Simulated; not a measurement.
**CHOSi radical (SMILES [O]C#[SiH]): one structure at several levels**

A test off equilibrium: a structure displaced at random from a GFN2-xTB minimum is computed at several levels, and each is set against CCSD(T).

Program: an electronic-structure code, Gaussian basis. Level of theory: single points in def2-TZVPP. These are calculated values, not measurements.

Cores are frozen in the correlated methods. Orbitals are unrestricted.

## (1) The starting structure

SMILES `[O]C#[SiH]`, 4 atoms, charge 0, spin multiplicity 2.

Atoms are counted from 1 here; the program's logs count them from 0.

Bond lengths: O1–C2 1.053 Å, C2–Si3 1.864 Å, Si3–H4 1.447 Å. Angles: O1–C2–Si3 153.3°, C2–Si3–H4 108.0°.

Geometry (Å):

```xyz
4

O     0.1773   -0.3715    1.8264
C     0.1016   -0.2663    0.7813
Si    0.2399    0.6944   -0.8098
H    -0.4569   -0.0454   -1.8399
```

## (2) CCSD(T)/def2-TZVPP

Contents of run/in.yaml:

```yaml
crystal:
  periodic: [false, false, false]
  atoms:
    - {symbol: O, position_ang: [0.177300, -0.371500, 1.826400]}
    - {symbol: C, position_ang: [0.101600, -0.266300, 0.781300]}
    - {symbol: Si, position_ang: [0.239900, 0.694400, -0.809800]}
    - {symbol: H, position_ang: [-0.456900, -0.045400, -1.839900]}
basis:
  gaussian: {orbitals: def2-TZVPP}
magnetization: {spin_polarized: true, initial_magnetization: 1}
correlation: {method: ccsd_t}
scf: {omitted_lower_state_checks: [cluster_reference]}
output: {forces: true}
```

No record of the launch command was kept for these runs.

The program printed:

```text
Functional definition: HF
  name "HF"
  cite "Fock, Z. Phys. 61, 126 (1930) doi:10.1007/BF01340294"
  parent pbe
  exchange = exact_x
  correlation = 0
these checks for a lower state are left out or cut short: cluster_reference
729 factors; integrals over basis functions are off by at most 1.3e-3 eV
mean field evaluation 1: about -10942.8756 eV, gradient 1.9e1 eV
mean field evaluation 2: about -10942.8805 eV, gradient 1.9e1 eV
mean field evaluation 4: about -10944.7906 eV, gradient 2.4e0 eV
mean field evaluation 8: about -10944.8706 eV, gradient 2.0e-1 eV
mean field evaluation 16: about -10944.6066 eV, gradient 2.0e0 eV
mean field evaluation 32: about -10941.5035 eV, gradient 1.4e1 eV
mean field -10944.87317771 eV, -402.2166705793 hartree, gradient 2.6e-6 eV, S^2 0.779062; 5 other end points of the search recorded, 0 dependent functions left out
7 core orbitals not correlated: weight in the atoms' cores, before any rotation towards them, 1.000 or more for the frozen orbitals, at most 0.000 for the correlated occupied ones
reference -10944.87317771 eV, -402.2166705793 hartree; 8, 7 occupied and 103, 104 virtual orbitals, 729 factors
second order -12.23938004 eV of doubles, -0.00000000 eV of singles
cycle   1  -12.30740118 eV  change   -6.8e-2 eV  update   1.0e-1
cycle   2  -12.71805193 eV  change   -4.1e-1 eV  update   3.6e-2
cycle   3  -12.82947318 eV  change   -1.1e-1 eV  update   2.1e-2
cycle   4  -12.81792011 eV  change    1.2e-2 eV  update   7.1e-3
cycle   5  -12.81987543 eV  change   -2.0e-3 eV  update   4.0e-3
cycle   6  -12.82009453 eV  change   -2.2e-4 eV  update   1.7e-3
cycle   7  -12.81990688 eV  change    1.9e-4 eV  update   1.0e-3
cycle   8  -12.82021374 eV  change   -3.1e-4 eV  update   4.6e-4
cycle   9  -12.82041603 eV  change   -2.0e-4 eV  update   2.0e-4
cycle  10  -12.82029374 eV  change    1.2e-4 eV  update   1.0e-4
cycle  11  -12.82037344 eV  change   -8.0e-5 eV  update   4.8e-5
cycle  12  -12.82036494 eV  change    8.5e-6 eV  update   2.8e-5
cycle  13  -12.82039154 eV  change   -2.7e-5 eV  update   1.8e-5
cycle  14  -12.82038841 eV  change    3.1e-6 eV  update   1.2e-5
cycle  15  -12.82037899 eV  change    9.4e-6 eV  update   5.8e-6
cycle  16  -12.82037837 eV  change    6.1e-7 eV  update   2.7e-6
cycle  17  -12.82037876 eV  change   -3.8e-7 eV  update   1.5e-6
cycle  18  -12.82037825 eV  change    5.1e-7 eV  update   8.7e-7
cycle  19  -12.82037846 eV  change   -2.1e-7 eV  update   5.7e-7
perturbative correction -0.61253297 eV, -0.0225101716 hartree
the calculation of the forces begins
Total energy: -10958.30608914 eV, -402.7103209693 hartree
Atom 0 at     0.177300    -0.371500     1.826400 Å, force     1.048395    -1.947164    14.498118 eV/Å
Atom 1 at     0.101600    -0.266300     0.781300 Å, force    -1.352351     1.569867   -14.270471 eV/Å
Atom 2 at     0.239900     0.694400    -0.809800 Å, force     0.926949     1.436182     0.041832 eV/Å
Atom 3 at    -0.456900    -0.045400    -1.839900 Å, force    -0.622993    -1.058885    -0.269479 eV/Å
Dipole moment:    -0.080210    -0.206599     0.131276 e Å
Checks for a lower state left out: cluster_reference
```

Wall time 53 s (4 threads, shared host); peak memory 1.7 GiB.

## (3) PBE0-D4/def2-TZVPP

Edit run/in.yaml of step 2 so:

```diff
@@ -10,4 +10,3 @@
 magnetization: {spin_polarized: true, initial_magnetization: 1}
-correlation: {method: ccsd_t}
-scf: {omitted_lower_state_checks: [cluster_reference]}
-output: {forces: true}
+hamiltonian: {xc: pbe0, dispersion: d4}
+output: {forces: true, orbitals: {seedname: orbitals}}
```

The program printed:

```text
Functional definition: PBE0
  name "PBE0"
  cite "Adamo & Barone, J. Chem. Phys. 110, 6158 (1999) doi:10.1063/1.478522"
  cite "Perdew, Burke & Ernzerhof, Phys. Rev. Lett. 77, 3865 (1996) doi:10.1103/PhysRevLett.77.3865"
[... 1 set-up line as earlier in the session ...]
  parameter a = 0.25
  parameter kappa = 0.804
  parameter beta = 0.06672455060314922
  exchange = (1 - a)*pbe_x(kappa = kappa, mu = beta*pi^2/3) + a*exact_x
  correlation = pbe_c(beta = beta)
681 factors; their error is unknown
mean field evaluation 1: about -10965.9730 eV, gradient 3.0e1 eV
mean field evaluation 2: about -10959.6598 eV, gradient 4.8e1 eV
mean field evaluation 4: about -10969.4763 eV, gradient 4.1e0 eV
mean field evaluation 8: about -10969.5651 eV, gradient 4.6e-2 eV
mean field evaluation 16: about -10969.5921 eV, gradient 4.3e-4 eV
mean field -10969.59210359 eV, -403.1250743502 hartree, gradient 7.4e-5 eV, S^2 0.756892; 0 other end points of the search recorded, 0 dependent functions left out
the calculation of the forces begins
reference -10969.59212696 eV, -403.1250752093 hartree; 15, 14 occupied and 103, 104 virtual orbitals, 681 factors
Total energy: -10969.64671771 eV, -403.1270813824 hartree
Atom 0 at     0.177300    -0.371500     1.826400 Å, force     0.985668    -1.855701    13.669454 eV/Å
Atom 1 at     0.101600    -0.266300     0.781300 Å, force    -1.251514     1.701713   -13.802287 eV/Å
Atom 2 at     0.239900     0.694400    -0.809800 Å, force     0.925963     1.243591     0.468616 eV/Å
Atom 3 at    -0.456900    -0.045400    -1.839900 Å, force    -0.660117    -1.089603    -0.335784 eV/Å
Dipole moment:    -0.078994    -0.179702     0.071996 e Å
```

It took 1.2 s on 4 threads, shared host; peak memory 0.2 GiB.

## (4) wB97M-V/def2-TZVPP

Edit run/in.yaml of step 3 so:

```diff
@@ -10,3 +10,3 @@
 magnetization: {spin_polarized: true, initial_magnetization: 1}
-hamiltonian: {xc: pbe0, dispersion: d4}
-output: {forces: true, orbitals: {seedname: orbitals}}
+hamiltonian: {xc: {name: wB97M-V}}
+output: {forces: true}
```

The log in run was not kept; the run's report gives a total energy of -10974.946688 eV.

It took 4.1 s on 4 threads, shared host; peak memory 0.31 GiB.

## (5) r2SCAN-D4/def2-TZVPP

Edit run/in.yaml of step 4 so:

```diff
@@ -10,3 +10,3 @@
 magnetization: {spin_polarized: true, initial_magnetization: 1}
-hamiltonian: {xc: {name: wB97M-V}}
+hamiltonian: {xc: r2scan, dispersion: d4}
 output: {forces: true}
```

The log in run was not kept; the run's report gives a total energy of -10974.124463 eV.

Run time: 2.2 s. Hardware: 4 threads, shared host; peak memory 0.17 GiB.

## (6) PBE-D4/def2-TZVPP

Edit run/in.yaml of step 5 so:

```diff
@@ -10,3 +10,3 @@
 magnetization: {spin_polarized: true, initial_magnetization: 1}
-hamiltonian: {xc: r2scan, dispersion: d4}
+hamiltonian: {xc: pbe, dispersion: d4}
 output: {forces: true}
```

The program printed:

```text
Functional definition: PBE
  name "PBE"
[... 4 set-up lines as earlier in the session ...]
  exchange = pbe_x(kappa = kappa, mu = beta*pi^2/3)
[... 1 set-up line as earlier in the session ...]
678 factors; their error is unknown
mean field evaluation 1: about -10962.6983 eV, gradient 3.9e1 eV
mean field evaluation 2: about -10928.8107 eV, gradient 9.0e1 eV
mean field evaluation 4: about -10968.1187 eV, gradient 1.6e1 eV
mean field evaluation 8: about -10969.0249 eV, gradient 1.6e-1 eV
mean field evaluation 16: about -10969.0074 eV, gradient 3.4e-4 eV
mean field -10969.00737772 eV, -403.1035860710 hartree, gradient 8.2e-5 eV, S^2 0.754933; 1 other end points of the search recorded, 0 dependent functions left out
the calculation of the forces begins
reference -10969.00740909 eV, -403.1035872237 hartree; 15, 14 occupied and 103, 104 virtual orbitals, 678 factors
Total energy: -10969.07309089 eV, -403.1060009855 hartree
Atom 0 at     0.177300    -0.371500     1.826400 Å, force     1.136952    -1.993821    15.536833 eV/Å
Atom 1 at     0.101600    -0.266300     0.781300 Å, force    -1.392526     1.827206   -15.634817 eV/Å
Atom 2 at     0.239900     0.694400    -0.809800 Å, force     0.972857     1.292415     0.572683 eV/Å
Atom 3 at    -0.456900    -0.045400    -1.839900 Å, force    -0.717284    -1.125800    -0.474700 eV/Å
Dipole moment:    -0.066916    -0.151561     0.062370 e Å
```

Wall time 1.1 s (4 threads, shared host); peak memory 0.14 GiB.

## (7) LC-wPBE/def2-TZVPP

Edit run/in.yaml of step 6 so:

```diff
@@ -10,3 +10,3 @@
 magnetization: {spin_polarized: true, initial_magnetization: 1}
-hamiltonian: {xc: pbe, dispersion: d4}
+hamiltonian: {xc: {name: LC-wPBE}}
 output: {forces: true}
```

The log in run was not kept; the run's report gives a total energy of -10971.390360 eV.

Wall time 1.7 s (4 threads, shared host); peak memory 0.19 GiB.

## (8) r2SCANh-D4/def2-TZVPP

Edit run/in.yaml of step 7 so:

```diff
@@ -10,3 +10,3 @@
 magnetization: {spin_polarized: true, initial_magnetization: 1}
-hamiltonian: {xc: {name: LC-wPBE}}
+hamiltonian: {xc: {name: r2SCANh}, dispersion: d4}
 output: {forces: true}
```

The program printed:

```text
Functional definition: r2SCANh
  name "r2SCANh"
  cite "Bursch, Neugebauer, Ehlert & Grimme, J. Chem. Phys. 156, 134105 (2022) doi:10.1063/5.0086040"
  cite "Furness, Kaplan, Ning, Perdew & Sun, J. Phys. Chem. Lett. 11, 8208 (2020) doi:10.1021/acs.jpclett.0c02405"
  cite "Furness, Kaplan, Ning, Perdew & Sun, J. Phys. Chem. Lett. 11, 9248 (2020) doi:10.1021/acs.jpclett.0c03077"
  parent r2scan
  parameter a = 0.1
  parameter k0 = 0.174
  parameter k1 = 0.065
  parameter a1 = 4.9479
  exchange = (1 - a)*r2scan_x(k0 = k0, k1 = k1, a1 = a1) + a*exact_x
  correlation = r2scan_c
678 factors; their error is unknown
mean field evaluation 1: about -10969.7164 eV, gradient 3.2e1 eV
mean field evaluation 2: about -10960.0437 eV, gradient 5.6e1 eV
mean field evaluation 4: about -10973.6579 eV, gradient 5.7e0 eV
mean field evaluation 8: about -10973.8311 eV, gradient 1.3e-1 eV
mean field evaluation 16: about -10973.8312 eV, gradient 1.6e-4 eV
mean field -10973.83119550 eV, -403.2808581048 hartree, gradient 7.8e-5 eV, S^2 0.760555; 0 other end points of the search recorded, 0 dependent functions left out
the calculation of the forces begins
reference -10973.83120552 eV, -403.2808584731 hartree; 15, 14 occupied and 103, 104 virtual orbitals, 678 factors
Total energy: -10973.84659818 eV, -403.2814241428 hartree
Atom 0 at     0.177300    -0.371500     1.826400 Å, force     1.000716    -1.854905    13.762360 eV/Å
Atom 1 at     0.101600    -0.266300     0.781300 Å, force    -1.254919     1.758993   -13.977525 eV/Å
Atom 2 at     0.239900     0.694400    -0.809800 Å, force     0.875329     1.137224     0.516021 eV/Å
Atom 3 at    -0.456900    -0.045400    -1.839900 Å, force    -0.621127    -1.041312    -0.300857 eV/Å
Dipole moment:    -0.078112    -0.177712     0.067023 e Å
```

Run time: 2.3 s. Hardware: 4 threads, shared host; peak memory 0.23 GiB.

## (9) The levels compared

```csv
method,RMS force component (eV/Å),RMS error against CCSD(T) (eV/Å),angle to CCSD(T) forces (°),dipole (D)
CCSD(T),5.969,reference,reference,1.24
PBE0-D4,5.705,0.312,1.6,1.00
wB97M-V,5.627,0.349,0.7,1.04
r2SCAN-D4,5.999,0.214,2.0,0.95
PBE-D4,6.464,0.531,1.8,0.85
LC-wPBE,5.458,0.531,1.5,1.33
r2SCANh-D4,5.757,0.289,1.9,0.99
```

Energy less the free neutral atoms in their ground states at the same level (atoms from separate runs):

Differences are taken before rounding.

```csv
method,rung,energy less atoms (kJ/mol),from CCSD(T) (kJ/mol)
PBE-D4,GGA,-1517.1,-138.7
r2SCAN-D4,meta-GGA,-1467.4,-88.9
PBE0-D4,hybrid,-1450.8,-72.4
r2SCANh-D4,hybrid,-1443.7,-65.2
LC-wPBE,range-separated hybrid,-1427.7,-49.2
wB97M-V,range-separated hybrid,-1448.4,-70.0
Hartree-Fock,wavefunction,-939.7,+438.8
MP2,wavefunction,-1428.0,-49.5
CCSD,wavefunction,-1338.7,+39.8
CCSD(T),wavefunction,-1378.5,0
```

What each level took, beside its miss in the forces (shared host):

```csv
method,time,RMS force error (eV/Å)
CCSD(T),53 s,0
PBE0-D4,1.2 s,0.312
wB97M-V,4.1 s,0.349
r2SCAN-D4,2.2 s,0.214
PBE-D4,1.1 s,0.531
LC-wPBE,1.7 s,0.531
r2SCANh-D4,2.3 s,0.289
```

## (10) Outcome

```
                                  quantity                                                                                              value
energy less free atoms, CCSD(T)/def2-TZVPP                                                                                     -1378.5 kJ/mol
                       RMS force component                                                               5.458 to 6.464 eV/Å over the methods
                           RMS force error  PBE0-D4 0.312, wB97M-V 0.349, r2SCAN-D4 0.214, PBE-D4 0.531, LC-wPBE 0.531, r2SCANh-D4 0.289 eV/Å
                    HOMO and LUMO, PBE0-D4                                                                                 -6.00 and -2.87 eV
                             T1 diagnostic                                                                                              0.022
```

In words: Against CCSD(T) the functionals' energies less atoms differ by -138.7 to -49.2 kJ/mol, PBE-D4 by -138.7 kJ/mol. CCSD(T) in triple zeta still lacks some correlation energy of the bonds, so part of these gaps is its own basis error and they don't rank the functionals. Frozen-core CCSD(T) forces in triple zeta carry basis errors of their own, and this is one geometry, so small gaps rank nothing.
